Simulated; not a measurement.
According to PBE (plane waves, PAW), Cr in the bcc (W type) structure (Im-3m) relaxes to a = 2.866 Å.

Electronic character: metallic (no gap). The magnetic state found is antiferromagnetic.

The bulk modulus is 181 GPa.

Measured, for comparison: a (Å) 2.877 [static lattice; 0 K; as given in H. Levämäki, M. P. J. Punkkinen, K. Kokko et al., Physical Review B (2014), arXiv:1402.3671] against 2.866; B₀ (GPa) 194 [static lattice; 0 K; sources disagree; as given in H. Levämäki, M. P. J. Punkkinen, K. Kokko et al., Physical Review B (2014), arXiv:1402.3671] against 181. The calculation is for a static lattice.

Symmetry was held in the PBE relaxation, as lowered by the spin order. Spin order of the final state: antiferromagnetic, chosen from 4 collinear starts compared on coarse meshes (ties went to the first, and starts can fall back to one state), not a proven ground state. Textbook magnetic order: a spin-density-wave antiferromagnet.

Potentials: the later of the program's two PAW sets.
